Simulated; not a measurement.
# SiPF (triplet): PBE, BLYP, r2SCAN, B97M-V, PBE0, B3LYP over vertical spin and charge gaps, def2-QZVPP

Aim: run SiPF (triplet) with these functionals over vertical spin and charge gaps, and hold them against the top wave-function level at the same points.

Method: def2-QZVPP, all electrons in the functionals; program: unnamed code, Gaussian basis.

Plan: PBE, BLYP, r2SCAN, B97M-V, PBE0, B3LYP, at charge 0, triplet; charge 0, singlet; charge 0, quintet; charge 1, doublet; charge 1, quartet.

2 further runs of the same task are left out: 2 set aside as unsound or not needed. Runs told in other sessions of the task aren't counted.

**1. The geometry**

The geometry is a PBE0/def2-TZVP stationary point (not a proven minimum).

3 atoms, charge 0, spin multiplicity 3.

Atoms are counted from 1 here; the program's logs count them from 0.

Bond lengths: F1–P2 1.612 Å, P2–Si3 2.219 Å. Angles: F1–P2–Si3 106.4°.

No dispersion term is added; B97M-V holds VV10 nonlocal correlation. B3LYP takes the VWN-RPA correlation.

The geometry shown and the zero of energy belong to the point charge 0, triplet. The yardstick, UCCSD(T), and other wave-function levels (R restricted, U unrestricted, valence and pair active spaces) come from earlier runs.

**2. PBE, charge 0, triplet**

in.yaml reads:

```yaml
crystal:
  periodic: [false, false, false]
  atoms:
    - {symbol: F, position_ang: [0.000000, -0.674306, 1.490349]}
    - {symbol: P, position_ang: [0.000000, 0.600388, 0.503498]}
    - {symbol: Si, position_ang: [0.000000, -0.205998, -1.563422]}
basis:
  gaussian: {orbitals: "def2-QZVPP.json"}
magnetization: {spin_polarized: true, initial_magnetization: 2}
hamiltonian: {xc: {name: PBE}}
output: {orbitals: {seedname: orbitals}}
```

Run with:

```
dft run in.yaml --threads 1 --pin off --events-out ev --progress --plain --max-ram 2393MiB
```

Standard output, shortened:

```text
Functional definition: PBE
  name "PBE"
  cite "Perdew, Burke & Ernzerhof, Phys. Rev. Lett. 77, 3865 (1996) doi:10.1103/PhysRevLett.77.3865"
  parent pbe
[...]
882 factors; their error is unknown
[...]
mean field -19872.67676548 eV, -730.3074009472 hartree, gradient 8.7e-6 eV, S^2 2.008230; 5 other end points of the search recorded, 0 dependent functions left out
reference -19872.67680159 eV, -730.3074022745 hartree; 20, 18 occupied and 177, 179 virtual orbitals, 882 factors
Total energy: -19872.67680159 eV, -730.3074022745 hartree
```

It took 26 s on 1 thread of Arm Neoverse V1, shared host; peak memory 0.48 GiB.

From the report: ⟨S²⟩ of the determinant 2.008 (pure triplet: 2.00).

**3. PBE, charge 0, singlet**

Changes to in.yaml since step 2:

```diff
@@ -8,3 +8,3 @@
   gaussian: {orbitals: "def2-QZVPP.json"}
-magnetization: {spin_polarized: true, initial_magnetization: 2}
+magnetization: {spin_polarized: true, initial_magnetization: 0}
 hamiltonian: {xc: {name: PBE}}
```

The command is unchanged.

Standard output, shortened:

```text
Functional definition: PBE
  name "PBE"
  cite "Perdew, Burke & Ernzerhof, Phys. Rev. Lett. 77, 3865 (1996) doi:10.1103/PhysRevLett.77.3865"
  parent pbe
[...]
882 factors; their error is unknown
[...]
mean field -19873.14923895 eV, -730.3247640270 hartree, gradient 5.8e-6 eV, S^2 0.047274; 16 other end points of the search recorded, 0 dependent functions left out
reference -19873.14927124 eV, -730.3247652138 hartree; 19, 19 occupied and 178, 178 virtual orbitals, 882 factors
Total energy: -19873.14927124 eV, -730.3247652138 hartree
```

It took 65 s on 1 thread of Arm Neoverse V1, shared host; peak memory 0.49 GiB.

From the report: ⟨S²⟩ of the determinant 0.047 (pure singlet: 0.00).

From charge 0, triplet: -45.6 kJ/mol.

**4. PBE, charge 0, quintet**

Changes to in.yaml since step 3:

```diff
@@ -8,3 +8,3 @@
   gaussian: {orbitals: "def2-QZVPP.json"}
-magnetization: {spin_polarized: true, initial_magnetization: 0}
+magnetization: {spin_polarized: true, initial_magnetization: 4}
 hamiltonian: {xc: {name: PBE}}
```

Same command.

Standard output, shortened:

```text
Functional definition: PBE
  name "PBE"
  cite "Perdew, Burke & Ernzerhof, Phys. Rev. Lett. 77, 3865 (1996) doi:10.1103/PhysRevLett.77.3865"
  parent pbe
[...]
882 factors; their error is unknown
[...]
mean field -19870.97448315 eV, -730.2448432256 hartree, gradient 1.1e-5 eV, S^2 6.003501; 0 other end points of the search recorded, 0 dependent functions left out
reference -19870.97452124 eV, -730.2448446252 hartree; 21, 17 occupied and 176, 180 virtual orbitals, 882 factors
Total energy: -19870.97452124 eV, -730.2448446252 hartree
```

It took 6 s on 1 thread of Arm Neoverse V1, shared host.

From the report: ⟨S²⟩ of the determinant 6.004 (pure quintet: 6.00).

From charge 0, triplet: +164.2 kJ/mol.

**5. PBE, charge 1, doublet**

Changes to in.yaml since step 4:

```diff
@@ -8,3 +8,4 @@
   gaussian: {orbitals: "def2-QZVPP.json"}
-magnetization: {spin_polarized: true, initial_magnetization: 4}
+total_charge: 1
+magnetization: {spin_polarized: true, initial_magnetization: 1}
 hamiltonian: {xc: {name: PBE}}
```

Same command.

Standard output, shortened:

```text
Functional definition: PBE
  name "PBE"
  cite "Perdew, Burke & Ernzerhof, Phys. Rev. Lett. 77, 3865 (1996) doi:10.1103/PhysRevLett.77.3865"
  parent pbe
[...]
882 factors; their error is unknown
[...]
mean field -19864.52396461 eV, -730.0077910414 hartree, gradient 6.8e-6 eV, S^2 0.772911; 9 other end points of the search recorded, 0 dependent functions left out
reference -19864.52400225 eV, -730.0077924247 hartree; 19, 18 occupied and 178, 179 virtual orbitals, 882 factors
Total energy: -19864.52400225 eV, -730.0077924247 hartree
```

Run time: 53 s. Hardware: 1 thread of Arm Neoverse V1, shared host; peak memory 0.48 GiB.

From the report: ⟨S²⟩ of the determinant 0.773 (pure doublet: 0.75).

From charge 0, triplet: +786.6 kJ/mol.

**6. PBE, charge 1, quartet**

Changes to in.yaml since step 5:

```diff
@@ -9,3 +9,3 @@
 total_charge: 1
-magnetization: {spin_polarized: true, initial_magnetization: 1}
+magnetization: {spin_polarized: true, initial_magnetization: 3}
 hamiltonian: {xc: {name: PBE}}
```

Same command.

Standard output, shortened:

```text
Functional definition: PBE
  name "PBE"
  cite "Perdew, Burke & Ernzerhof, Phys. Rev. Lett. 77, 3865 (1996) doi:10.1103/PhysRevLett.77.3865"
  parent pbe
[...]
882 factors; their error is unknown
[...]
mean field -19863.97239014 eV, -729.9875210535 hartree, gradient 5.7e-6 eV, S^2 3.752757; 0 other end points of the search recorded, 0 dependent functions left out
reference -19863.97243321 eV, -729.9875226365 hartree; 20, 17 occupied and 177, 180 virtual orbitals, 882 factors
Total energy: -19863.97243321 eV, -729.9875226365 hartree
```

Run time: 6.5 s. Hardware: 1 thread of Arm Neoverse V1, shared host.

From the report: ⟨S²⟩ of the determinant 3.753 (pure quartet: 3.75).

From charge 0, triplet: +839.8 kJ/mol.

**7. BLYP, charge 0, triplet**

Changes to in.yaml since step 6:

```diff
@@ -8,5 +8,3 @@
   gaussian: {orbitals: "def2-QZVPP.json"}
-total_charge: 1
-magnetization: {spin_polarized: true, initial_magnetization: 3}
-hamiltonian: {xc: {name: PBE}}
-output: {orbitals: {seedname: orbitals}}
+magnetization: {spin_polarized: true, initial_magnetization: 2}
+hamiltonian: {xc: {name: BLYP}}
```

The command is unchanged.

Standard output, shortened:

```text
Functional definition: BLYP
  name "BLYP"
  cite "Becke, Phys. Rev. A 38, 3098 (1988) doi:10.1103/PhysRevA.38.3098"
  cite "Lee, Yang & Parr, Phys. Rev. B 37, 785 (1988) doi:10.1103/PhysRevB.37.785"
[...]
882 factors; their error is unknown
[...]
mean field -19883.56058791 eV, -730.7073740442 hartree, gradient 6.1e-6 eV, S^2 2.006007; 5 other end points of the search recorded, 0 dependent functions left out
reference -19883.56084944 eV, -730.7073836554 hartree; 20, 18 occupied and 177, 179 virtual orbitals, 882 factors
Total energy: -19883.56084944 eV, -730.7073836554 hartree
```

Run time: 25 s. Hardware: 1 thread of Arm Neoverse V1, shared host; peak memory 0.48 GiB.

From the report: ⟨S²⟩ of the determinant 2.006 (pure triplet: 2.00).

**8. BLYP, charge 0, singlet**

Changes to in.yaml since step 7:

```diff
@@ -8,3 +8,3 @@
   gaussian: {orbitals: "def2-QZVPP.json"}
-magnetization: {spin_polarized: true, initial_magnetization: 2}
+magnetization: {spin_polarized: true, initial_magnetization: 0}
 hamiltonian: {xc: {name: BLYP}}
```

Same command.

Standard output, shortened:

```text
Functional definition: BLYP
  name "BLYP"
  cite "Becke, Phys. Rev. A 38, 3098 (1988) doi:10.1103/PhysRevA.38.3098"
  cite "Lee, Yang & Parr, Phys. Rev. B 37, 785 (1988) doi:10.1103/PhysRevB.37.785"
[...]
882 factors; their error is unknown
[...]
mean field -19884.13738314 eV, -730.7285708781 hartree, gradient 6.5e-6 eV, S^2 0.000000; 10 other end points of the search recorded, 0 dependent functions left out
reference -19884.13764097 eV, -730.7285803531 hartree; 19, 19 occupied and 178, 178 virtual orbitals, 882 factors
Total energy: -19884.13764097 eV, -730.7285803531 hartree
```

Wall time 40 s (1 thread of Arm Neoverse V1, shared host); peak memory 0.48 GiB.

From the report: ⟨S²⟩ of the determinant 0.000 (pure singlet: 0.00).

From charge 0, triplet: -55.7 kJ/mol.

**9. BLYP, charge 0, quintet**

Changes to in.yaml since step 8:

```diff
@@ -8,3 +8,3 @@
   gaussian: {orbitals: "def2-QZVPP.json"}
-magnetization: {spin_polarized: true, initial_magnetization: 0}
+magnetization: {spin_polarized: true, initial_magnetization: 4}
 hamiltonian: {xc: {name: BLYP}}
```

Same command.

Standard output, shortened:

```text
Functional definition: BLYP
  name "BLYP"
  cite "Becke, Phys. Rev. A 38, 3098 (1988) doi:10.1103/PhysRevA.38.3098"
  cite "Lee, Yang & Parr, Phys. Rev. B 37, 785 (1988) doi:10.1103/PhysRevB.37.785"
[...]
882 factors; their error is unknown
[...]
mean field -19881.67782744 eV, -730.6381838733 hartree, gradient 5.9e-5 eV, S^2 6.002963; 0 other end points of the search recorded, 0 dependent functions left out
reference -19881.67809217 eV, -730.6381936018 hartree; 21, 17 occupied and 176, 180 virtual orbitals, 882 factors
Total energy: -19881.67809217 eV, -730.6381936018 hartree
```

Run time: 6 s. Hardware: 1 thread of Arm Neoverse V1, shared host.

From the report: ⟨S²⟩ of the determinant 6.003 (pure quintet: 6.00).

From charge 0, triplet: +181.7 kJ/mol.

**10. BLYP, charge 1, doublet**

Changes to in.yaml since step 9:

```diff
@@ -8,3 +8,4 @@
   gaussian: {orbitals: "def2-QZVPP.json"}
-magnetization: {spin_polarized: true, initial_magnetization: 4}
+total_charge: 1
+magnetization: {spin_polarized: true, initial_magnetization: 1}
 hamiltonian: {xc: {name: BLYP}}
```

Same command.

Standard output, shortened:

```text
Functional definition: BLYP
  name "BLYP"
  cite "Becke, Phys. Rev. A 38, 3098 (1988) doi:10.1103/PhysRevA.38.3098"
  cite "Lee, Yang & Parr, Phys. Rev. B 37, 785 (1988) doi:10.1103/PhysRevB.37.785"
[...]
882 factors; their error is unknown
[...]
mean field -19875.66817134 eV, -730.4173330849 hartree, gradient 7.7e-6 eV, S^2 0.753047; 9 other end points of the search recorded, 0 dependent functions left out
reference -19875.66844806 eV, -730.4173432544 hartree; 19, 18 occupied and 178, 179 virtual orbitals, 882 factors
Total energy: -19875.66844806 eV, -730.4173432544 hartree
```

Wall time 48 s (1 thread of Arm Neoverse V1, shared host); peak memory 0.48 GiB.

From the report: ⟨S²⟩ of the determinant 0.753 (pure doublet: 0.75).

From charge 0, triplet: +761.5 kJ/mol.

**11. BLYP, charge 1, quartet**

Changes to in.yaml since step 10:

```diff
@@ -9,3 +9,3 @@
 total_charge: 1
-magnetization: {spin_polarized: true, initial_magnetization: 1}
+magnetization: {spin_polarized: true, initial_magnetization: 3}
 hamiltonian: {xc: {name: BLYP}}
```

Launched as before.

Standard output, shortened:

```text
Functional definition: BLYP
  name "BLYP"
  cite "Becke, Phys. Rev. A 38, 3098 (1988) doi:10.1103/PhysRevA.38.3098"
  cite "Lee, Yang & Parr, Phys. Rev. B 37, 785 (1988) doi:10.1103/PhysRevB.37.785"
[...]
882 factors; their error is unknown
[...]
mean field -19874.96508686 eV, -730.3914952069 hartree, gradient 3.5e-5 eV, S^2 3.752417; 0 other end points of the search recorded, 0 dependent functions left out
reference -19874.96537072 eV, -730.3915056387 hartree; 20, 17 occupied and 177, 180 virtual orbitals, 882 factors
Total energy: -19874.96537072 eV, -730.3915056387 hartree
```

Run time: 7.5 s. Hardware: 1 thread of Arm Neoverse V1, shared host.

From the report: ⟨S²⟩ of the determinant 3.752 (pure quartet: 3.75).

From charge 0, triplet: +829.3 kJ/mol.

**12. r2SCAN, charge 0, triplet**

Changes to in.yaml since step 11:

```diff
@@ -8,4 +8,3 @@
   gaussian: {orbitals: "def2-QZVPP.json"}
-total_charge: 1
-magnetization: {spin_polarized: true, initial_magnetization: 3}
-hamiltonian: {xc: {name: BLYP}}
+magnetization: {spin_polarized: true, initial_magnetization: 2}
+hamiltonian: {xc: {name: r2SCAN}}
```

Launched as before.

Standard output, shortened:

```text
Functional definition: r2SCAN
  name "r2SCAN"
  cite "Furness, Kaplan, Ning, Perdew & Sun, J. Phys. Chem. Lett. 11, 8208 (2020) doi:10.1021/acs.jpclett.0c02405"
  cite "Furness, Kaplan, Ning, Perdew & Sun, J. Phys. Chem. Lett. 11, 9248 (2020) doi:10.1021/acs.jpclett.0c03077"
  parent r2scan
[...]
882 factors; their error is unknown
[...]
mean field -19880.67037957 eV, -730.6011608469 hartree, gradient 8.4e-6 eV, S^2 2.017596; 6 other end points of the search recorded, 0 dependent functions left out
reference -19880.67039467 eV, -730.6011614018 hartree; 20, 18 occupied and 177, 179 virtual orbitals, 882 factors
Total energy: -19880.67039467 eV, -730.6011614018 hartree
```

It took 68 s on 1 thread of Arm Neoverse V1, shared host; peak memory 0.51 GiB.

From the report: ⟨S²⟩ of the determinant 2.018 (pure triplet: 2.00).

**13. r2SCAN, charge 0, singlet**

Changes to in.yaml since step 12:

```diff
@@ -8,3 +8,3 @@
   gaussian: {orbitals: "def2-QZVPP.json"}
-magnetization: {spin_polarized: true, initial_magnetization: 2}
+magnetization: {spin_polarized: true, initial_magnetization: 0}
 hamiltonian: {xc: {name: r2SCAN}}
```

Same command.

Standard output, shortened:

```text
Functional definition: r2SCAN
  name "r2SCAN"
  cite "Furness, Kaplan, Ning, Perdew & Sun, J. Phys. Chem. Lett. 11, 8208 (2020) doi:10.1021/acs.jpclett.0c02405"
  cite "Furness, Kaplan, Ning, Perdew & Sun, J. Phys. Chem. Lett. 11, 9248 (2020) doi:10.1021/acs.jpclett.0c03077"
  parent r2scan
[...]
882 factors; their error is unknown
[...]
mean field -19881.05872837 eV, -730.6154324021 hartree, gradient 9.1e-6 eV, S^2 0.360655; 18 other end points of the search recorded, 0 dependent functions left out
reference -19881.05874286 eV, -730.6154329345 hartree; 19, 19 occupied and 178, 178 virtual orbitals, 882 factors
Total energy: -19881.05874286 eV, -730.6154329345 hartree
```

It took 3.4 min on 1 thread of Arm Neoverse V1, shared host; peak memory 0.56 GiB.

From the report: ⟨S²⟩ of the determinant 0.361 (pure singlet: 0.00).

From charge 0, triplet: -37.5 kJ/mol.

**14. r2SCAN, charge 0, quintet**

Changes to in.yaml since step 13:

```diff
@@ -8,3 +8,3 @@
   gaussian: {orbitals: "def2-QZVPP.json"}
-magnetization: {spin_polarized: true, initial_magnetization: 0}
+magnetization: {spin_polarized: true, initial_magnetization: 4}
 hamiltonian: {xc: {name: r2SCAN}}
```

Launched as before.

Standard output, shortened:

```text
Functional definition: r2SCAN
  name "r2SCAN"
  cite "Furness, Kaplan, Ning, Perdew & Sun, J. Phys. Chem. Lett. 11, 8208 (2020) doi:10.1021/acs.jpclett.0c02405"
  cite "Furness, Kaplan, Ning, Perdew & Sun, J. Phys. Chem. Lett. 11, 9248 (2020) doi:10.1021/acs.jpclett.0c03077"
  parent r2scan
[...]
882 factors; their error is unknown
[...]
mean field -19879.09657062 eV, -730.5433244346 hartree, gradient 7.3e-5 eV, S^2 6.009168; 0 other end points of the search recorded, 0 dependent functions left out
reference -19879.09658623 eV, -730.5433250084 hartree; 21, 17 occupied and 176, 180 virtual orbitals, 882 factors
Total energy: -19879.09658623 eV, -730.5433250084 hartree
```

Run time: 15 s. Hardware: 1 thread of Arm Neoverse V1, shared host; peak memory 0.28 GiB.

From the report: ⟨S²⟩ of the determinant 6.009 (pure quintet: 6.00).

From charge 0, triplet: +151.8 kJ/mol.

**15. r2SCAN, charge 1, doublet**

Changes to in.yaml since step 14:

```diff
@@ -8,3 +8,4 @@
   gaussian: {orbitals: "def2-QZVPP.json"}
-magnetization: {spin_polarized: true, initial_magnetization: 4}
+total_charge: 1
+magnetization: {spin_polarized: true, initial_magnetization: 1}
 hamiltonian: {xc: {name: r2SCAN}}
```

The command is unchanged.

Standard output, shortened:

```text
Functional definition: r2SCAN
  name "r2SCAN"
  cite "Furness, Kaplan, Ning, Perdew & Sun, J. Phys. Chem. Lett. 11, 8208 (2020) doi:10.1021/acs.jpclett.0c02405"
  cite "Furness, Kaplan, Ning, Perdew & Sun, J. Phys. Chem. Lett. 11, 9248 (2020) doi:10.1021/acs.jpclett.0c03077"
  parent r2scan
[...]
882 factors; their error is unknown
[...]
mean field -19872.39490169 eV, -730.2970426439 hartree, gradient 6.8e-6 eV, S^2 1.045825; 13 other end points of the search recorded, 0 dependent functions left out
reference -19872.39491612 eV, -730.2970431745 hartree; 19, 18 occupied and 178, 179 virtual orbitals, 882 factors
Total energy: -19872.39491612 eV, -730.2970431745 hartree
```

Run time: 2.6 min. Hardware: 1 thread of Arm Neoverse V1, shared host; peak memory 0.56 GiB.

From the report: ⟨S²⟩ of the determinant 1.046 (pure doublet: 0.75).

From charge 0, triplet: +798.5 kJ/mol.

**16. r2SCAN, charge 1, quartet**

Changes to in.yaml since step 15:

```diff
@@ -9,3 +9,3 @@
 total_charge: 1
-magnetization: {spin_polarized: true, initial_magnetization: 1}
+magnetization: {spin_polarized: true, initial_magnetization: 3}
 hamiltonian: {xc: {name: r2SCAN}}
```

Launched as before.

Standard output, shortened:

```text
Functional definition: r2SCAN
  name "r2SCAN"
  cite "Furness, Kaplan, Ning, Perdew & Sun, J. Phys. Chem. Lett. 11, 8208 (2020) doi:10.1021/acs.jpclett.0c02405"
  cite "Furness, Kaplan, Ning, Perdew & Sun, J. Phys. Chem. Lett. 11, 9248 (2020) doi:10.1021/acs.jpclett.0c03077"
  parent r2scan
[...]
882 factors; their error is unknown
[...]
mean field -19871.91034506 eV, -730.2792355162 hartree, gradient 7.8e-5 eV, S^2 3.757738; 0 other end points of the search recorded, 0 dependent functions left out
reference -19871.91036114 eV, -730.2792361072 hartree; 20, 17 occupied and 177, 180 virtual orbitals, 882 factors
Total energy: -19871.91036114 eV, -730.2792361072 hartree
```

It took 15 s on 1 thread of Arm Neoverse V1, shared host; peak memory 0.28 GiB.

From the report: ⟨S²⟩ of the determinant 3.758 (pure quartet: 3.75).

From charge 0, triplet: +845.2 kJ/mol.

**17. B97M-V, charge 0, triplet**

Changes to in.yaml since step 16:

```diff
@@ -8,4 +8,3 @@
   gaussian: {orbitals: "def2-QZVPP.json"}
-total_charge: 1
-magnetization: {spin_polarized: true, initial_magnetization: 3}
-hamiltonian: {xc: {name: r2SCAN}}
+magnetization: {spin_polarized: true, initial_magnetization: 2}
+hamiltonian: {xc: {name: B97M-V}}
```

Launched as before.

Standard output, shortened:

```text
Functional definition: B97M-V
  name "B97M-V"
  cite "Mardirossian & Head-Gordon, J. Chem. Phys. 142, 074111 (2015) doi:10.1063/1.4907719"
  cite "Becke, J. Chem. Phys. 107, 8554 (1997) doi:10.1063/1.475007"
  cite "Vydrov & Van Voorhis, J. Chem. Phys. 133, 244103 (2010) doi:10.1063/1.3521275"
  # Of w^i u^j: cxij and so on, Table III.
[...]
  gx(w, u) = cx00 + cx01*u + cx02*u^2 + (cx10 + cx11*u)*w
[...]
  gos(w, u) = cos00 + cos01*u + cos03*u^3 + cos10*w + cos32*w^3*u^2
[...]
      + integral(e_c_pw_mod_opposite_spin*gos(b97_w_opposite, b97_u_opposite)) + vv10(b, c)
882 factors; their error is unknown
[...]
mean field -19877.74625224 eV, -730.4937011493 hartree, gradient 2.4e-6 eV, S^2 2.009892; 4 other end points of the search recorded, 0 dependent functions left out
reference -19877.74630483 eV, -730.4937030823 hartree; 20, 18 occupied and 177, 179 virtual orbitals, 882 factors
Total energy: -19877.74630483 eV, -730.4937030823 hartree
```

It took 92 s on 1 thread of Arm Neoverse V1, shared host; peak memory 0.58 GiB.

From the report: ⟨S²⟩ of the determinant 2.010 (pure triplet: 2.00).

**18. B97M-V, charge 0, singlet**

Changes to in.yaml since step 17:

```diff
@@ -8,3 +8,3 @@
   gaussian: {orbitals: "def2-QZVPP.json"}
-magnetization: {spin_polarized: true, initial_magnetization: 2}
+magnetization: {spin_polarized: true, initial_magnetization: 0}
 hamiltonian: {xc: {name: B97M-V}}
```

Same command.

Standard output, shortened:

```text
Functional definition: B97M-V
  name "B97M-V"
  cite "Mardirossian & Head-Gordon, J. Chem. Phys. 142, 074111 (2015) doi:10.1063/1.4907719"
  cite "Becke, J. Chem. Phys. 107, 8554 (1997) doi:10.1063/1.475007"
  cite "Vydrov & Van Voorhis, J. Chem. Phys. 133, 244103 (2010) doi:10.1063/1.3521275"
  # Of w^i u^j: cxij and so on, Table III.
[...]
  gx(w, u) = cx00 + cx01*u + cx02*u^2 + (cx10 + cx11*u)*w
[...]
  gos(w, u) = cos00 + cos01*u + cos03*u^3 + cos10*w + cos32*w^3*u^2
[...]
      + integral(e_c_pw_mod_opposite_spin*gos(b97_w_opposite, b97_u_opposite)) + vv10(b, c)
882 factors; their error is unknown
[...]
mean field -19878.27087135 eV, -730.5129805464 hartree, gradient 5.3e-6 eV, S^2 0.000000; 9 other end points of the search recorded, 0 dependent functions left out
reference -19878.27091892 eV, -730.5129822945 hartree; 19, 19 occupied and 178, 178 virtual orbitals, 882 factors
Total energy: -19878.27091892 eV, -730.5129822945 hartree
```

Wall time 2.3 min (1 thread of Arm Neoverse V1, shared host); peak memory 0.62 GiB.

From the report: ⟨S²⟩ of the determinant 0.000 (pure singlet: 0.00).

From charge 0, triplet: -50.6 kJ/mol.

**19. B97M-V, charge 0, quintet**

Changes to in.yaml since step 18:

```diff
@@ -8,3 +8,3 @@
   gaussian: {orbitals: "def2-QZVPP.json"}
-magnetization: {spin_polarized: true, initial_magnetization: 0}
+magnetization: {spin_polarized: true, initial_magnetization: 4}
 hamiltonian: {xc: {name: B97M-V}}
```

Same command.

Standard output, shortened:

```text
Functional definition: B97M-V
  name "B97M-V"
  cite "Mardirossian & Head-Gordon, J. Chem. Phys. 142, 074111 (2015) doi:10.1063/1.4907719"
  cite "Becke, J. Chem. Phys. 107, 8554 (1997) doi:10.1063/1.475007"
  cite "Vydrov & Van Voorhis, J. Chem. Phys. 133, 244103 (2010) doi:10.1063/1.3521275"
  # Of w^i u^j: cxij and so on, Table III.
[...]
  gx(w, u) = cx00 + cx01*u + cx02*u^2 + (cx10 + cx11*u)*w
[...]
  gos(w, u) = cos00 + cos01*u + cos03*u^3 + cos10*w + cos32*w^3*u^2
[...]
      + integral(e_c_pw_mod_opposite_spin*gos(b97_w_opposite, b97_u_opposite)) + vv10(b, c)
882 factors; their error is unknown
[...]
mean field -19875.90393073 eV, -730.4259970827 hartree, gradient 4.9e-5 eV, S^2 6.007382; 0 other end points of the search recorded, 0 dependent functions left out
reference -19875.90398558 eV, -730.4259990984 hartree; 21, 17 occupied and 176, 180 virtual orbitals, 882 factors
Total energy: -19875.90398558 eV, -730.4259990984 hartree
```

Run time: 24 s. Hardware: 1 thread of Arm Neoverse V1, shared host; peak memory 0.33 GiB.

From the report: ⟨S²⟩ of the determinant 6.007 (pure quintet: 6.00).

From charge 0, triplet: +177.8 kJ/mol.

(Continued in part 2 of 2.)
